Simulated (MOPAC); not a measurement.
**H2CO (formaldehyde) at MNDOD**

What is the adiabatic ionisation energy of H2CO (formaldehyde) at MNDOD? 

The results are computed with MOPAC 23.2.5.

4 further runs of the same task are left out: 4 set aside as unsound or not needed.

**Measured values to compare with.**

From NIST CCCBDB, for the gas: adiabatic ionisation energy 10.88 eV; dipole moment 2.33 D.

The runs below are set against these values where they give the same quantity.

### Step 1. Starting point

H2CO: 4 atoms, total charge 0, spin state singlet. As SMILES, `C=O`. All atoms were displaced at random from a relaxed shape. The run starts from this shape.

Bond lengths: C1–O2 1.203 Å, C1–H3 1.101 Å, C1–H4 1.109 Å. Angles: O2–C1–H3 122.2°, O2–C1–H4 121.3°, H3–C1–H4 116.5°.

### Step 2. A geometry optimisation at MNDOD

Contents of run.mop:

```
MNDOD CYCLES=300 MULLIK DISP PRECISE GNORM=0.02 SINGLET THREADS=1 AUX(PRECISION=6)
job CH2O

C -0.001053 1 -0.002198 1 -0.016516 1
O 0.690581 1 0.539218 1 0.805485 1
H -0.542055 1 0.562035 1 -0.792166 1
H -0.138511 1 -1.102504 1 -0.018157 1
```

Started as:

```console
$ mopac run.mop
```

run.out, shortened:

```text
MOPAC v23.2.5
MNDOD CALCULATION RESULTS
[...]
 *  GNORM      - EXIT WHEN GRADIENT NORM DROPS BELOW 0.020
[...]
           Empirical Formula: C H2 O  =     4 atoms
      MOLECULAR POINT GROUP   :   C2v
[...]
 CYCLE:     1 TIME:   0.000 TIME LEFT:  2.00D  GRAD.:    55.172 HEAT: -32.31038
[...]
 CYCLE:    10 TIME:   0.000 TIME LEFT:  2.00D  GRAD.:     0.007 HEAT: -32.88190
[...]
     SCF FIELD WAS ACHIEVED
[...]
                              SUM =        -32.88190 KCAL/MOL = FINAL HEAT OF FORMATION
          TOTAL ENERGY            =       -478.11917 EV
          ELECTRONIC ENERGY       =       -870.72582 EV
          CORE-CORE REPULSION     =        392.60665 EV
          COSMO AREA              =         60.80 SQUARE ANGSTROMS
          COSMO VOLUME            =         42.71 CUBIC ANGSTROMS
          GRADIENT NORM           =          0.00677          =       0.00339 PER ATOM
          IONIZATION POTENTIAL    =         11.041350 EV
          HOMO LUMO ENERGIES (EV) =        -11.041  0.860
          NO. OF FILLED LEVELS    =          6
          MOLECULAR WEIGHT        =         30.0262         POINT GROUP:  C2v
[...]
                             CARTESIAN COORDINATES
   1    C       -0.002477775    -0.004528717    -0.012970356
   2    O        0.699030575     0.546804362     0.813926703
   3    H       -0.551413154     0.536394956    -0.806412058
   4    H       -0.157899362    -1.099043857    -0.049784375
           Empirical Formula: C H2 O  =     4 atoms
      MOLECULAR POINT GROUP   :   C2v
[...]
              NET ATOMIC CHARGES AND DIPOLE CONTRIBUTIONS
  ATOM NO.   TYPE          CHARGE      No. of ELECS.   s-Pop       p-Pop
    1          C           0.292132        3.7079     1.25530     2.45256
    2          O          -0.290188        6.2902     1.88261     4.40758
    3          H          -0.000970        1.0010     1.00097
    4          H          -0.000975        1.0010     1.00097
 DIPOLE           X         Y         Z       TOTAL
 POINT-CHG.    -0.974    -0.766    -1.149     1.690
 HYBRID        -0.274    -0.215    -0.323     0.475
 SUM           -1.248    -0.981    -1.471     2.165
[...]
 * JOB ENDED NORMALLY *
[...]
```

Run time: 0.04 s. Hardware: 1 thread of Arm Neoverse V1, shared host.

Step by step:

| step | energy from the first frame kept (eV) | largest force (eV/Å) |
| --- | --- | --- |
| 0 | 0.0000 | 1.9309 |
| 1 | -0.0115 | 0.8548 |
| 2 | -0.0179 | 0.2432 |
| 3 | -0.0224 | 0.3150 |
| 4 | -0.0236 | 0.2685 |
| 5 | -0.0247 | 0.0583 |
| 6 | -0.0248 | 0.0563 |
| 7 | -0.0248 | 0.0099 |
| 8 | -0.0248 | 0.0050 |
| 9 | -0.0248 | 0.0002 |

After the run. Bond lengths: C1–O2 1.216 Å, C1–H3 1.106 Å, C1–H4 1.106 Å. Angles: O2–C1–H3 123.5°, O2–C1–H4 123.5°, H3–C1–H4 113.0°.

### Step 3. The doublet cation: a geometry optimisation at MNDOD

Contents of ch2o.mop:

```
MNDOD GNORM=0.05 CYCLES=300 CHARGE=1 DISP UHF AUX(PRECISION=9) THREADS=1
job CH2O

C -0.002478 1 -0.004529 1 -0.012970 1
O 0.699031 1 0.546804 1 0.813927 1
H -0.551413 1 0.536395 1 -0.806412 1
H -0.157899 1 -1.099044 1 -0.049784 1
```

Started as:

```console
$ mopac ch2o.mop
```

ch2o.out, shortened:

```text
MOPAC v23.2.5
MNDOD CALCULATION RESULTS
[...]
 *  GNORM      - EXIT WHEN GRADIENT NORM DROPS BELOW 0.050
[...]
           Empirical Formula: C H2 O  =     4 atoms
      MOLECULAR POINT GROUP   :   C2v
[...]
 CYCLE:     1 TIME:   0.000 TIME LEFT:  2.00D  GRAD.:    36.370 HEAT:  210.6104
[...]
 CYCLE:     9 TIME:   0.000 TIME LEFT:  2.00D  GRAD.:     0.035 HEAT:  210.1695
[...]
     SCF FIELD WAS ACHIEVED
[...]
                              SUM =        210.16949 KCAL/MOL = FINAL HEAT OF FORMATION
          TOTAL ENERGY            =       -467.57967 EV
          ELECTRONIC ENERGY       =       -856.97664 EV
          CORE-CORE REPULSION     =        389.39696 EV
          COSMO AREA              =         60.90 SQUARE ANGSTROMS
          COSMO VOLUME            =         42.83 CUBIC ANGSTROMS
          GRADIENT NORM           =          0.03505          =       0.01753 PER ATOM
          IONIZATION POTENTIAL    =         20.763045 EV
          ALPHA SOMO LUMO (EV)    =        -20.763 -8.009
          BETA  SOMO LUMO (EV)    =        -23.057 -9.985
          NO. OF ALPHA ELECTRONS  =          6
          NO. OF BETA  ELECTRONS  =          5
          MOLECULAR WEIGHT        =         30.0262         POINT GROUP:  C2v
[...]
                             CARTESIAN COORDINATES
   1    C       -0.006514610    -0.007698334    -0.017672852
   2    O        0.701815991     0.549014908     0.817217239
   3    H       -0.555389592     0.559994805    -0.815206406
   4    H       -0.151083717    -1.120511749    -0.037864005
           Empirical Formula: C H2 O  =     4 atoms
      MOLECULAR POINT GROUP   :   C2v
[...]
              NET ATOMIC CHARGES AND DIPOLE CONTRIBUTIONS
  ATOM NO.   TYPE          CHARGE      No. of ELECS.   s-Pop       p-Pop
    1          C           0.310925        3.6891     1.31135     2.37773
    2          O           0.213734        5.7863     1.88970     3.89657
    3          H           0.237657        0.7623     0.76234
    4          H           0.237684        0.7623     0.76232
 DIPOLE           X         Y         Z       TOTAL
 POINT-CHG.    -1.765    -1.388    -2.081     3.062
 HYBRID        -0.154    -0.121    -0.182     0.267
 SUM           -1.920    -1.509    -2.263     3.329
[...]
                    (S**2)  =    0.765376
[...]
 * JOB ENDED NORMALLY *
[...]
```

Wall time 0.04 s (1 thread of Arm Neoverse V1, shared host).

The path in brief:

| step | energy from the first frame kept (eV) | largest force (eV/Å) |
| --- | --- | --- |
| 0 | 0.0000 | 1.1356 |
| 1 | -0.0103 | 0.7758 |
| 2 | -0.0175 | 0.2831 |
| 3 | -0.0184 | 0.1621 |
| 4 | -0.0185 | 0.2264 |
| 5 | -0.0190 | 0.0585 |
| 6 | -0.0191 | 0.0267 |
| 7 | -0.0191 | 0.0110 |
| 8 | -0.0191 | 0.0010 |

After the run. Bond lengths: C1–O2 1.228 Å, C1–H3 1.122 Å, C1–H4 1.122 Å. Angles: O2–C1–H3 122.4°, O2–C1–H4 122.4°, H3–C1–H4 115.2°.

### Step 4. Summary of results

Level: MNDOD.

```
                                                               quantity           value
                                  run 1, MNDOD: total energy at the end    -17.57056 Eh
                                            run 1, MNDOD: dipole moment          2.16 D
                                              run 1, MNDOD: HOMO energy       -11.04 eV
                                              run 1, MNDOD: LUMO energy         0.86 eV
                                            run 1, MNDOD: HOMO–LUMO gap        11.90 eV
                                        run 1, MNDOD: heat of formation  -32.9 kcal/mol
                                doublet cation: total energy at the end    -17.18324 Eh
                             doublet cation: HOMO energy (over α and β)       -20.76 eV
                             doublet cation: LUMO energy (over α and β)        -9.98 eV
                                      doublet cation: heat of formation  210.2 kcal/mol
                                                   doublet cation: ⟨S²⟩           0.765
adiabatic ionisation energy (to the doublet cation, no zero-point term)       10.540 eV
```

What this shows: The adiabatic ionisation energy (to the doublet cation, no zero-point term) is 10.54 eV (243 kcal/mol). The measured adiabatic value is 10.88 eV (NIST CCCBDB), which includes the change in zero-point energy. The optimisation (run 1, MNDOD) took 9 steps and changed the energy by -0.025 eV. Mulliken charges (run 1, MNDOD) run from -0.34 on O2 to +0.28 on C1. Experiment gives 2.33 D for the dipole moment (NIST CCCBDB), so the computed value is 0.17 D (7 %) too low. The optimisation (doublet cation) took 8 steps and changed the energy by -0.019 eV.
